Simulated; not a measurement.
According to plane-wave PAW PBEsol, BaS in the rock salt structure (Fm-3m) relaxes to a = 6.332 Å. Ba has 6 nearest neighbours from 3.17 Å (octahedral); S has 6 nearest neighbours from 3.17 Å (octahedral). Against the elements it lies at -2.15 eV/atom, with no fitted shifts.

The Kohn–Sham gap is 2.04 eV (indirect). The valence maximum lies at Γ and the conduction minimum at X (3 equivalent valleys). The screened hybrid HSE06 puts the gap at 3.07 eV. Gap from PBEsol with spin–orbit coupling: 1.99 eV. Electrons at the band edge weigh 0.32, 0.32, 1.3 mₑ (principal values).

The bulk modulus is 46.5 GPa. The relaxed-ion elastic constants in GPa are C11 = 104, C12 = 17.7, C44 = 18.2. The elastic constants imply a Debye temperature near 253 K. Perturbation theory gives ε∞ = 4.99. Born charges are Ba +2.62, S -2.62 e.

Measured, for comparison: gap (eV) 3.88 [optical gap; below room temperature; 113 K; as given in M J Lucero, T M Henderson, G E Scuseria, Journal of Physics Condensed Matter (2012), arXiv:1111.4515] against 2.04 (1.99 with spin–orbit coupling); HSE06 3.07; a (Å) 6.389 [room temperature; as given in M J Lucero, T M Henderson, G E Scuseria, Journal of Physics Condensed Matter (2012), arXiv:1111.4515] against 6.332; ΔH_f (eV/atom) -2.38 [room temperature; 298 K; as given in Yubo Zhang, Daniil A. Kitchaev, Julia Yang et al., npj Computational Materials (2018), doi:10.1038/s41524-018-0065-z] against -2.15. The calculation is for a static lattice.

The cell was relaxed with PBEsol under the symmetry of its start. The references are the lowest solids computed at this level, not always the standard phases. Spin–orbit coupling is left out wherever it is not named.

Potentials: the later of the program's two PAW sets.
